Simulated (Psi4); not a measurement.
# O3 (ozone) at MP2/cc-pVDZ (density fitting, density fitting for correlation, sweep point 5)

What is the vertical singlet–triplet gap of O3 (ozone) at MP2/cc-pVDZ (density fitting, density fitting for correlation, sweep point 5)? 

The calculation is run with Psi4 1.11.

**What is known from experiment.**

Q: Where does the antisymmetric stretch lie?
A: Infrared absorption in solid neon puts ν₃ at 1039 cm⁻¹ at 6.3 K [2] and at 1040.0 cm⁻¹ at 6.5 K [3]. Ozone formed when fragments of H₂O were deposited on a substrate at 10 K absorbs at 1040 cm⁻¹ [1]. These values agree within 1 cm⁻¹, although the surroundings differ.

Q: And the symmetric stretch?
A: A weak band at 1107 cm⁻¹, seen in neon at 6.3 K after laser vaporization of amorphous Mg₂SiO₄, is assigned to ν₁; the ν₁ + ν₃ combination was not seen [2].

Q: Can these bands be compared with harmonic frequencies?
A: Not directly. They are anharmonic fundamentals, and the harmonic values lie higher, by some 50 cm⁻¹ for ν₃ and 30 cm⁻¹ for ν₁.

Q: What are the rotational constants?
A: For gaseous ¹⁷O₃, high-resolution infrared spectra give A = 3.2955, B = 0.4154 and C = 0.3682 cm⁻¹ [4]. For ¹⁶O₃ the same paper quotes 3.5000, 0.4413 and 0.3909 cm⁻¹ from earlier work [4]. Both sets belong to the (001) state, with one quantum in ν₃, and so describe neither the ground state nor the equilibrium geometry. The heavier isotope accounts for the smaller constants of ¹⁷O₃.

Q: Where is the strong ultraviolet absorption?
A: The Hartley band was found at 257 nm in ozone ice, made at 22 K by irradiating a 1:1 mixture of solid O₂ and N₂ with 1 keV electrons [5]. This is a value for a molecular solid, not for the free molecule.

Sources

[1] "Water Formation through a Quantum Tunneling Surface Reaction, OH + H2, at 10 K" (2012, arXiv:1202.1035)
[2] "Cold condensation of dust in the ISM" (2015, arXiv:1502.00388)
[3] "Separate silicate and carbonaceous solids formed from mixed atomic and molecular species diffusing in neon ice" (2020, arXiv:2002.10728)
[4] "High Resolution Infrared Spectroscopy in Support of Ozone Atmospheric Monitoring and Validation of the Potential Energy Function" (2022, doi:10.3390/molecules27030911)
[5] "Vacuum ultraviolet photoabsorption spectroscopy of space-related ices: 1 keV electron irradiation of nitrogen- and oxygen-rich ices" (2020, arXiv:2008.01783)

The runs below aren't set against these values.

**1. The molecule**

O3 has 3 atoms, charge 0, and is taken as a singlet. SMILES: `O=[O+][O-]`. Geometry: relaxed at PBE0-D4/def2-TZVP.

Bond lengths: O1–O2 1.238 Å, O2–O3 1.238 Å. Angles: O1–O2–O3 118.4°.

**2. A single-point energy at MP2/cc-pVDZ (density fitting, density fitting for correlation, sweep point 5)**

Contents of calc.in:

```
memory 1600 mb

molecule system {
  O      0.848700    -0.535900     0.409500
  O     -0.228900    -0.317600    -0.159400
  O     -0.619800     0.853500    -0.250100
  units angstrom
  symmetry c1
}

set reference rhf
set puream true
set scf_type df
set num_frozen_docc 3

energy('mp2/cc-pVDZ')
```

Command:

```
$ psi4 -n 1 calc.in calc.out
```

calc.out:

```text
[...]
  Running in c1 symmetry.
[...]
  Nuclear repulsion =   70.641648328371076
[...]
  Multiplicity = 1
[...]
  Nalpha       = 12
  Nbeta        = 12
[...]
    Number of basis functions: 42
[...]
   @DF-RHF iter   1:  -224.10941214757520   -4.18105e-01   1.60101e-02 DIIS/ADIIS
[...]
   @DF-RHF iter  13:  -224.27519679259242   -1.47793e-12   3.28034e-09 DIIS
[...]
    Orbital Energies [Eh]
    ---------------------
    Doubly Occupied:
       1A    -20.912305     2A    -20.698131     3A    -20.698052
       4A     -1.793150     5A     -1.458920     6A     -1.079855
       7A     -0.845557     8A     -0.805279     9A     -0.802592
      10A     -0.558833    11A     -0.539540    12A     -0.484215
[...]
  @DF-RHF Final Energy:  -224.27519679259242
   => Energetics <=
    Nuclear Repulsion Energy =             70.6416483283710761
    One-Electron Energy =                -448.4808305500208689
    Two-Electron Energy =                 153.5639854290573965
    Total Energy =                       -224.2751967925924248
[...]
 Multipole Moments:
 ------------------------------------------------------------------------------------
     Multipole            Electronic (a.u.)      Nuclear  (a.u.)        Total (a.u.)
 ------------------------------------------------------------------------------------
 L = 1.  Multiply by 2.5417464519 to convert [e a0] to [Debye]
 Dipole X            :         -0.2085075            0.0000000           -0.2085075
 Dipole Y            :         -0.2397426            0.0000000           -0.2397426
 Dipole Z            :          0.0000000            0.0000000            0.0000000
 Magnitude           :                                                    0.3177293
[...]
```

It took 1.5 s on 1 thread of Intel Xeon 6975P-C (Granite Rapids), shared host; peak memory 0.2 GiB.

**3. The triplet, same level**

Contents of calc.in:

```
memory 1600 mb

molecule {
  0 3
  O      0.848700    -0.535900     0.409500
  O     -0.228900    -0.317600    -0.159400
  O     -0.619800     0.853500    -0.250100
  symmetry c1
}

set basis cc-pVDZ
set reference uhf
set puream true
set scf_type df
set num_frozen_docc 3
set maxiter 150

energy('mp2')
```

Command:

```
$ psi4 -i calc.in -o calc.out -n 1
```

calc.out:

```text
[...]
  Running in c1 symmetry.
[...]
  Nuclear repulsion =   70.641648328371076
[...]
  Multiplicity = 3
[...]
  Nalpha       = 13
  Nbeta        = 11
[...]
    Number of basis functions: 42
[...]
   @DF-UHF iter   1:  -224.10710561161048   -4.15798e-01   1.44045e-02 DIIS/ADIIS
[...]
   @DF-UHF iter  20:  -224.25754292542297   -3.97904e-13   5.54574e-09 DIIS
[...]
   @S^2 Observed:                2.064817388E+00
[...]
    Orbital Energies [Eh]
    ---------------------
    Alpha Occupied:
       1A    -20.887516     2A    -20.703795     3A    -20.703746
       4A     -1.822116     5A     -1.494066     6A     -1.150985
       7A     -0.931786     8A     -0.869654     9A     -0.833761
      10A     -0.641823    11A     -0.603253    12A     -0.592823
      13A     -0.514523
    Alpha Virtual:
      14A      0.327728    15A      0.427761    16A      0.985344
      17A      1.018843    18A      1.051661    19A      1.072955
      20A      1.129889    21A      1.168200    22A      1.171005
      23A      1.188273    24A      1.301103    25A      1.337855
[...]
  @DF-UHF Final Energy:  -224.25754292542297
   => Energetics <=
    Nuclear Repulsion Energy =             70.6416483283710761
    One-Electron Energy =                -448.6515567587912301
    Two-Electron Energy =                 153.7523655049972149
    Total Energy =                       -224.2575429254229675
  UHF NO Occupations:
  HONO-2 :   11  A 1.9806012
  HONO-1 :   12  A 1.0000000
[...]
 Multipole Moments:
 ------------------------------------------------------------------------------------
     Multipole            Electronic (a.u.)      Nuclear  (a.u.)        Total (a.u.)
 ------------------------------------------------------------------------------------
 L = 1.  Multiply by 2.5417464519 to convert [e a0] to [Debye]
 Dipole X            :         -0.1633062            0.0000000           -0.1633062
 Dipole Y            :         -0.1877425            0.0000000           -0.1877425
 Dipole Z            :         -0.0000000            0.0000000           -0.0000000
 Magnitude           :                                                    0.2488296
[...]
```

It took 1.4 s on 1 thread of Intel Xeon 6975P-C (Granite Rapids), shared host; peak memory 0.2 GiB.

**4. What came out**

Level: MP2/cc-pVDZ (density fitting, density fitting for correlation, sweep point 5), 3 core orbitals frozen.

```
                                                           quantity          value
                                              singlet: total energy  -224.89457 Eh
                       singlet: HOMO energy (Hartree–Fock orbitals)      -13.18 eV
                       singlet: LUMO energy (Hartree–Fock orbitals)       -0.62 eV
                     singlet: HOMO–LUMO gap (Hartree–Fock orbitals)       12.56 eV
               singlet: correlation energy (3 core orbitals frozen)     -619.4 mEh
                                              triplet: total energy  -224.81202 Eh
triplet: HOMO energy (Hartree–Fock orbitals) (highest over α and β)      -11.47 eV
 triplet: LUMO energy (Hartree–Fock orbitals) (lowest over α and β)       -1.04 eV
               triplet: correlation energy (3 core orbitals frozen)     -554.5 mEh
                         triplet: ⟨S²⟩ of the reference determinant          2.065
                   vertical energy of the triplet above the singlet       2.246 eV
```

In words: At this shape the triplet lies 2.25 eV (52 kcal/mol) above the singlet.
